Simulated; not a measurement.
Q: CoSi2 (fluorite or antifluorite type, Fm-3m) is relaxed with plane-wave PAW r²SCAN. What lattice parameters of the conventional cell result?

A: a = 5.315 Å.

Q: Is it a metal or does it have a gap at this level?

A: No gap at this level.

Measured, for comparison: a (Å) 5.365 [room temperature; as given in Ganesh Hegde, R. Chris Bowen, Applied Physics Letters (2014), arXiv:1405.1317] against 5.315. The calculation is for a static lattice.

Symmetry was held in the r²SCAN relaxation; of distortions, only those at the zone centre were tested. The workflow began spin-polarised and lost its moments.

Potentials: the later of the program's two PAW sets.
